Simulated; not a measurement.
In r²SCAN+D4 in a plane-wave PAW code, Eu in the bcc (W type) structure (Im-3m) relaxes to a = 4.428 Å.

Electronic character: metallic (no gap). The magnetic state found is ferromagnetic. The net moment is 7.86 μB per atom.

The bulk modulus is 14.6 GPa. The relaxed-ion elastic constants in GPa are C11 = 17.7, C12 = 12.9, C44 = 12.9. The elastic constants imply a Debye temperature near 101 K.

Measured, for comparison: B₀ (GPa) 10.9 [room temperature; as given in arXiv:1012.3782] against 14.6. The calculation is for a static lattice.

Symmetry was held in the r²SCAN+D4 relaxation. Magnetic state: ferromagnetic, chosen from 3 collinear starts compared on coarse meshes (ties went to the first, and starts can fall back to one state), not a proven ground state. Textbook magnetic order: helical. The 4f shell is in the valence, and the state reached may lie above the lowest one. Other orbital occupations within this spin state were not tried. No Hubbard U is applied. The pairwise dispersion correction was not fitted to metals. As this level gives no gap, shear constants depend on the k-mesh and smearing (Fermi–Dirac, 0.1 eV here). Spin–orbit coupling is left out wherever it is not named.

Potentials: the earlier of the program's two PAW sets. The files were generated under PBE; for other functionals the program regenerates the frozen cores, and for LDA and PBEsol the local potential too.
